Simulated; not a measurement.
# C³⁺ in [He] 2s1: an all-electron calculation

Wanted: eigenvalues, radial structure and energy terms of the carbon ion C3+.

The numbers are computed with a radial shooting solver on a logarithmic mesh, Libxc functionals (Dirac Kohn-Sham, PBE, spin-unpolarised, spherical densities, point nucleus), except any that are marked as measured or tabulated.

**1. The atom as given**

| Item | Value |
| --- | --- |
| element | carbon (Z = 6) |
| charge | +3 |
| electrons | 3 |
| configuration | [He] 2s1 |

The outer shells:

C³⁺
```
[He] core
2s [↑ ]
```

**2. The calculation**

Settings of this run:

```text
Z 6
configuration [He] 2s1
relativity Dirac
functional pbe,pbe
spin unpolarised
j_filling average
nucleus point
c 137.035999084
```

**Question.** What will this run give?

The runs gave:

| quantity | value |
| --- | --- |
| total energy | -34.70686 hartree |
| exchange-correlation share of it | 11.26 % |
| −T/E | 0.9992 |
| highest occupied level | 2s1/2, -56.105 eV |
| most extended occupied level | 2s1/2, <r> = 1.28 bohr |
| radius at density 0.001 e/bohr³ | 2.46 bohr |
| maxima of the radial density | 2 |
| ionisation energy, NIST | 64.494 (exp.) eV |

**Reading.** The radial density shows 2 maxima for 2 occupied principal shells. Minus the highest eigenvalue, 56.105 eV, is 87 % of the tabulated ionisation energy (64.494 eV); the potential of a semilocal functional falls off too fast, so its top eigenvalue is too shallow. Spin polarisation and multiplet splitting are left out.

**Sources of the measured values.**

From NIST: ionisation energy of C³⁺ 64.4935 eV.

Cost: the run behind this took 0.05 s (wall time) on one thread (processor not recorded).
